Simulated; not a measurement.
Problem. Bi₂Te₃ in space group R-3m (No. 166; Bi on 6c, Te on 6c, Te on 3a) is relaxed with the unnamed program at the PBE+D3(BJ) level (PAW). What lattice parameters of the conventional cell result?

Solution. a = 4.387 Å, c = 30.281 Å.

Problem. Give the free coordinates with the occupied sites.

Solution. In one choice of origin and axes:

```json
[
 {"atom": "Bi", "site": "6c", "symmetry": "3m", "x": "0.0000", "y": "0.0000", "z": "0.4002"},
 {"atom": "Te", "site": "6c", "symmetry": "3m", "x": "0.0000", "y": "0.0000", "z": "0.2093"},
 {"atom": "Te", "site": "3a", "symmetry": "-3m", "x": "0.0000", "y": "0.0000", "z": "0.0000"}
]
```

Problem. Is it a metal or does it have a gap at this level?

Solution. A gap of 0.26 eV, direct.

Measured, for comparison: a (Å) 4.386 [temperature not stated; as given in Xin Luo, Michael B. Sullivan, Su Ying Quek, Physical Review B (2012), arXiv:1308.1523] against 4.387; c (Å) 30.497 [temperature not stated; as given in Xin Luo, Michael B. Sullivan, Su Ying Quek, Physical Review B (2012), arXiv:1308.1523] against 30.281. The calculation is for a static lattice.

Symmetry was held in the PBE+D3(BJ) relaxation; of distortions, only those at the zone centre were tested. Spin–orbit coupling is left out wherever it is not named.

Potentials: the later of the program's two PAW sets.
